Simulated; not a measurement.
LiTaO3 (R3c): measured values beside static-lattice DFT from the program (plane waves, PAW), each functional on its own relaxed cell.

Basis and source of the measured values:
- gap: experimental column, as cited; temperature not stated; as given in arXiv:1204.4024. This value looks too low, since LiTaO3 crystals still transmit ultraviolet light of higher photon energy. PBEsol's closeness to it is therefore no sign of accuracy, nor does r²SCAN's higher gap show an overestimate
- ΔH_f: room temperature; 298 K; as given in Amanda Wang, Ryan Kingsbury, Matthew McDermott et al., Scientific Reports (2021), doi:10.1038/s41598-021-94550-5

| quantity | measured | PBEsol | r²SCAN |
|---|---|---|---|
| gap (eV) | 3.93 | 3.79 | 4.36 |
| ΔH_f (eV/atom) | -2.94 | -2.73 | -2.93 |
| gap with spin–orbit coupling (eV) | 3.93 | 3.67 | 4.23 |

Where the basis is not the static lattice, differences also hold thermal and zero-point effects, which the calculations leave out.

All cells were relaxed under the symmetry of their starts (and spin orders); stability against distortions was not tested throughout. Named crystals with no word on spin ran without spin polarisation. Scalar-relativistic: spin–orbit coupling is off unless named, which matters more the heavier the elements.

Potentials: the earlier of the program's two PAW sets. The files were generated under PBE; for other functionals the program regenerates the frozen cores, and for LDA and PBEsol the local potential too.

The program is a plane-wave DFT code.

Formation energies count from the lowest solids of the elements computed at the same level, not from gases.
